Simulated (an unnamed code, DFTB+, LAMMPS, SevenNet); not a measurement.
## Elastic constant C12 of hcp Re: levels of theory against measurement

Reference value: 273 GPa (measured, temperature not stated, no zero-point or thermal correction; as tabulated in Mehl and Papaconstantopoulos (1996), arXiv:mtrl-th/9602003).

```csv
level (code),value (GPa),cell (Å³/atom),difference (%)
Lennard-Jones jacobson2022 (LAMMPS),532,14.70,+95
GFN1-xTB as cut by DFTB+,65.6,17.23,-76
SevenNet-0,337,15.09,+23
PBE (unnamed code),266,14.95,-2.6
r²SCAN (unnamed code),292,14.70,+7.0
```

The reference's temperature isn't stated, so close values are not ranked against it. Off by more than 25 %, or 35 % on the side where a correction would as a rule narrow the miss (bounds picked here): Lennard-Jones jacobson2022 (+95 %), GFN1-xTB as cut by DFTB+ (-76 %).

The reference isn't brought to a static lattice, while the calculations are for one, so the differences are not the levels' errors alone.  Density-functional levels without +SOC have no spin–orbit coupling. GFN1-xTB as cut by DFTB+: the method was fitted mainly to molecules. GFN1-xTB as cut by DFTB+: codes differ in how they cut the long-range tail of xTB's charge interaction in a crystal, so the value belongs to this code. Each level is taken at its own relaxed cell. Cutoffs differ between the levels. The unnamed code's density-functional and Hartree–Fock values are scalar-relativistic unless marked +SOC, with PAW data made under PBE.

Lennard-Jones jacobson2022 is fitted to each metal's lattice constant and cohesive energy, not to its elastic constants: what lay outside the fit can be far off, as C12 is here. Machine-learned potentials (SevenNet-0) are trained on DFT data: a solid inside that data is no test of them.

Differences are worked out from the printed values.

The unnamed code is a first-principles code.
